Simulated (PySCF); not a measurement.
# C2H4O (SMILES C1CO1): HF/cc-pV(T+d)Z

Aim: the electrostatic solvation energy at fixed shape (C-PCM, tetrahydrofuran) of C2H4O at HF/cc-pV(T+d)Z, from 2 runs. 

The calculation is run with PySCF 2.14.0.

7 further runs of the same task are left out: 2 that didn't finish, 5 set aside as unsound or not needed.

**The experiment to reproduce.**

From NIST CCCBDB, for the gas: dipole moment 1.89 D.

How close the calculation comes is told below.

### Step 1. The system as given

C2H4O: 7 atoms, total charge 0, spin state singlet. As SMILES, `C1CO1`. The coordinates come from a PBE0-D4/def2-TZVP relaxation.

Bond lengths: C1–C2 1.458 Å, C1–O3 1.416 Å, C2–O3 1.416 Å, C1–H4 1.087 Å, C1–H5 1.087 Å, C2–H6 1.087 Å, C2–H7 1.087 Å. Some angles: C1–C2–O3 59.0°, C2–C1–O3 59.0°, C1–O3–C2 62.0°, C1–C2–H6 119.5°, C1–C2–H7 119.5°, O3–C2–H6 115.3°, O3–C2–H7 115.3°, C2–C1–H4 119.5°, C2–C1–H5 119.5°, O3–C1–H4 115.3°.

### Step 2. Energy and one-electron properties at HF/cc-pV(T+d)Z

mol.sdf

```

     RDKit          3D

  7  7  0  0  0  0  0  0  0  0999 V2000
   -0.6045   -0.2729   -0.3037 C   0  0  0  0  0  0  0  0  0  0  0  0
    0.6500    0.1642    0.2970 C   0  0  0  0  0  0  0  0  0  0  0  0
   -0.3399    1.1006   -0.0863 O   0  0  0  0  0  0  0  0  0  0  0  0
   -0.6192   -0.5847   -1.3449 H   0  0  0  0  0  0  0  0  0  0  0  0
   -1.3784   -0.7031    0.3269 H   0  0  0  0  0  0  0  0  0  0  0  0
    0.7970    0.0548    1.3685 H   0  0  0  0  0  0  0  0  0  0  0  0
    1.5562    0.1732   -0.3033 H   0  0  0  0  0  0  0  0  0  0  0  0
  2  1  1  0
  3  2  1  0
  3  1  1  0
  4  1  1  0
  5  1  1  0
  6  2  1  0
  7  2  1  0
M  END
$$$$
```

run.py

```python
# C1CO1
import numpy
from pyscf import gto, scf, lo
from rdkit import Chem

rd = Chem.MolFromMolFile('mol.sdf', removeHs=False, sanitize=False)
xyz = rd.GetConformer().GetPositions()
geom = [(a.GetSymbol(), tuple(x)) for a, x in zip(rd.GetAtoms(), xyz)]
for s, x in geom:
    print('%-2s %12.6f %12.6f %12.6f' % (s, *x))

molecule = gto.Mole()
molecule.atom = geom
molecule.basis = 'cc-pv(t+d)z'
molecule.spin = 0
molecule.charge = 0
molecule.max_memory = 1860
molecule.verbose = 3
molecule.build()

hf = molecule.RHF()
hf.kernel()

e_tot = hf.e_tot
print('E(%s) = %.9f' % ('HF', e_tot))
dip = hf.dip_moment()
pop, q = hf.mulliken_pop()
quad = hf.quad_moment()
occ = hf.mo_coeff[:, hf.mo_occ > 0]
iaos = lo.vec_lowdin(lo.iao.iao(molecule, occ), hf.get_ovlp())
c = iaos.T @ hf.get_ovlp() @ occ
pop_iao, q_iao = scf.hf.mulliken_pop(lo.iao.reference_mol(molecule), (c * hf.mo_occ[hf.mo_occ > 0]) @ c.T, numpy.eye(c.shape[0]), verbose=0)
print('IAO charges', numpy.round(q_iao, 4))
```

Run with:

```console
$ OMP_NUM_THREADS=1 python run.py
```

Output:

```text
C     -0.604500    -0.272900    -0.303700
[... 6 lines left out ...]
converged SCF energy = -152.926472991115
[... 1 line left out ...]
Dipole moment(X, Y, Z, Debye):  0.64323, -2.04862,  0.14709
[... 118 lines left out ...]
pop of  4 H 3dx2-y2       0.00052
pop of  5 H 1s           -0.22401
pop of  5 H 2s            1.39163
pop of  5 H 3s           -0.29955
pop of  5 H 2px           0.00094
pop of  5 H 2py           0.00094
pop of  5 H 2pz           0.00721
pop of  5 H 3px           0.00572
pop of  5 H 3py           0.00661
pop of  5 H 3pz           0.00603
pop of  5 H 3dxy          0.00004
pop of  5 H 3dyz          0.00062
pop of  5 H 3dz^2         0.00083
pop of  5 H 3dxz          0.00076
pop of  5 H 3dx2-y2       0.00004
pop of  6 H 1s           -0.22403
pop of  6 H 2s            1.39165
pop of  6 H 3s           -0.29956
pop of  6 H 2px           0.00540
pop of  6 H 2py           0.00083
pop of  6 H 2pz           0.00286
pop of  6 H 3px           0.00619
pop of  6 H 3py           0.00658
pop of  6 H 3pz           0.00559
pop of  6 H 3dxy          0.00052
pop of  6 H 3dyz          0.00011
pop of  6 H 3dz^2         0.00046
pop of  6 H 3dxz          0.00067
pop of  6 H 3dx2-y2       0.00052
 ** Mulliken atomic charges  **
charge of    0C =     -0.02314
charge of    1C =     -0.02309
charge of    2O =     -0.36261
charge of    3H =      0.10224
charge of    4H =      0.10220
charge of    5H =      0.10219
charge of    6H =      0.10220
Traceless quadrupole moment (Debye*A):

IAO charges [-0.0307 -0.0306 -0.4736  0.1337  0.1337  0.1337  0.1337]
```

Wall time 7.8 s (1 thread of Arm Neoverse N1, shared host); peak memory 0.59 GiB.

Atomic charges (e):

| atom | Mulliken | IAO |
| --- | --- | --- |
| C1 | -0.023 | -0.031 |
| C2 | -0.023 | -0.031 |
| O3 | -0.363 | -0.474 |
| H4 | +0.102 | +0.134 |
| H5 | +0.102 | +0.134 |
| H6 | +0.102 | +0.134 |
| H7 | +0.102 | +0.134 |

### Step 3. The charge distribution at HF/cc-pV(T+d)Z (C-PCM tetrahydrofuran)

mol.sdf is that of step 2.

run.py

```python
import numpy
from pyscf import gto, scf, lo, solvent
from rdkit import Chem

rd = Chem.MolFromMolFile('mol.sdf', removeHs=False, sanitize=False)
xyz = rd.GetConformer().GetPositions()
geom = [(a.GetSymbol(), tuple(x)) for a, x in zip(rd.GetAtoms(), xyz)]
for s, x in geom:
    print('%-2s %12.6f %12.6f %12.6f' % (s, *x))

mol = gto.Mole()
mol.atom = geom
mol.verbose = 3
mol.basis = 'cc-pv(t+d)z'
mol.max_memory = 1860
mol.charge = 0
mol.build()

mf = scf.RHF(mol)
mf = mf.PCM()
mf.with_solvent.method = 'C-PCM'
mf.with_solvent.eps = 7.4257
mf.kernel()

etot = mf.e_tot
print('E = %.10f Eh' % etot)
dip = mf.dip_moment()
pop, q = mf.mulliken_pop()
quad = mf.quad_moment()
occ = mf.mo_coeff[:, mf.mo_occ > 0]
iaos = lo.vec_lowdin(lo.iao.iao(mol, occ), mf.get_ovlp())
c = iaos.T @ mf.get_ovlp() @ occ
pop_iao, q_iao = scf.hf.mulliken_pop(lo.iao.reference_mol(mol), (c * mf.mo_occ[mf.mo_occ > 0]) @ c.T, numpy.eye(c.shape[0]), verbose=0)
print('IAO charges', numpy.round(q_iao, 4))
```

Run with:

```console
$ OMP_NUM_THREADS=1 python run.py
```

Output:

```text
C     -0.604500    -0.272900    -0.303700
C      0.650000     0.164200     0.297000
O     -0.339900     1.100600    -0.086300
H     -0.619200    -0.584700    -1.344900
H     -1.378400    -0.703100     0.326900
H      0.797000     0.054800     1.368500
H      1.556200     0.173200    -0.303300

WARN: PCM is an experimental feature. It is still in testing.
Features and APIs may be changed in the future.

converged SCF energy = -152.932240557674
[... 1 line left out ...]
Dipole moment(X, Y, Z, Debye):  0.77992, -2.48376,  0.17835
[... 118 lines left out ...]
pop of  4 H 3dx2-y2       0.00053
pop of  5 H 1s           -0.22887
pop of  5 H 2s            1.38606
pop of  5 H 3s           -0.30538
pop of  5 H 2px           0.00095
pop of  5 H 2py           0.00093
pop of  5 H 2pz           0.00727
pop of  5 H 3px           0.00567
pop of  5 H 3py           0.00614
pop of  5 H 3pz           0.00649
pop of  5 H 3dxy          0.00004
pop of  5 H 3dyz          0.00060
pop of  5 H 3dz^2         0.00084
pop of  5 H 3dxz          0.00078
pop of  5 H 3dx2-y2       0.00004
pop of  6 H 1s           -0.22890
pop of  6 H 2s            1.38607
pop of  6 H 3s           -0.30539
pop of  6 H 2px           0.00547
pop of  6 H 2py           0.00082
pop of  6 H 2pz           0.00286
pop of  6 H 3px           0.00652
pop of  6 H 3py           0.00617
pop of  6 H 3pz           0.00562
pop of  6 H 3dxy          0.00052
pop of  6 H 3dyz          0.00011
pop of  6 H 3dz^2         0.00047
pop of  6 H 3dxz          0.00068
pop of  6 H 3dx2-y2       0.00052
 ** Mulliken atomic charges  **
charge of    0C =     -0.02865
charge of    1C =     -0.02861
charge of    2O =     -0.41655
charge of    3H =      0.11847
charge of    4H =      0.11845
charge of    5H =      0.11843
charge of    6H =      0.11845
Traceless quadrupole moment (Debye*A):

IAO charges [-0.0321 -0.0321 -0.5093  0.1434  0.1434  0.1434  0.1434]
```

Wall time 29 s (1 thread of Arm Neoverse N1, shared host); peak memory 0.82 GiB.

Atomic charges (e):

```
atom  Mulliken     IAO
  C1    -0.029  -0.032
  C2    -0.029  -0.032
  O3    -0.416  -0.509
  H4    +0.118  +0.143
  H5    +0.118  +0.143
  H6    +0.118  +0.143
  H7    +0.118  +0.143
```

### Step 4. What came out

Level: HF/cc-pV(T+d)Z.

```
                                          quantity          value
                           gas phase: total energy  -152.92647 Eh
                          gas phase: dipole moment         2.15 D
                            gas phase: HOMO energy      -12.25 eV
                            gas phase: LUMO energy        4.07 eV
                          gas phase: HOMO–LUMO gap       16.32 eV
              C-PCM, tetrahydrofuran: total energy  -152.93224 Eh
             C-PCM, tetrahydrofuran: dipole moment         2.61 D
               C-PCM, tetrahydrofuran: HOMO energy      -12.24 eV
               C-PCM, tetrahydrofuran: LUMO energy        4.36 eV
             C-PCM, tetrahydrofuran: HOMO–LUMO gap       16.59 eV
C-PCM, tetrahydrofuran: solvent term in the energy   -17.5 kJ/mol
  energy change from gas to solvent at fixed shape      -0.157 eV
```

The solvent model (C-PCM, tetrahydrofuran) lowers the energy by 0.16 eV (−3.6 kcal/mol) at the same shape. It holds the electrostatic part alone, without cavity or dispersion terms. At HF/cc-pV(T+d)Z: Experiment gives 1.89 D for the dipole moment (NIST CCCBDB), so the computed value is 0.26 D (14 %) too high.
